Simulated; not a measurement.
According to PBE (plane waves, PAW), KBr in the rock salt structure (Fm-3m) relaxes to a = 6.706 Å. K has 6 nearest neighbours from 3.35 Å (octahedral); Br has 6 nearest neighbours from 3.35 Å (octahedral). Against the elements it lies at -1.77 eV/atom, with no fitted shifts.

The Kohn–Sham gap is 4.31 eV (direct). The valence maximum lies at Γ and the conduction minimum at Γ.

Measured, for comparison: gap (eV) 7.40 [temperature not stated; as given in arXiv:cond-mat/9809176] against 4.31 (no spin–orbit coupling); a (Å) 6.541 [0 K or low temperature; as given in Klaus Doll, Hermann Stoll, Physical review. B, Condensed matter (1998), arXiv:cond-mat/9801031] against 6.706; ΔH_f (eV/atom) -2.04 [room temperature; 298 K; as given in Amanda Wang, Ryan Kingsbury, Matthew McDermott et al., Scientific Reports (2021), doi:10.1038/s41598-021-94550-5] against -1.77. The calculation is for a static lattice.

The cell was relaxed with PBE under the symmetry of its start. The references are the lowest solids computed at this level, not always the standard phases. Spin–orbit coupling is left out wherever it is not named.

Potentials: the later of the program's two PAW sets.
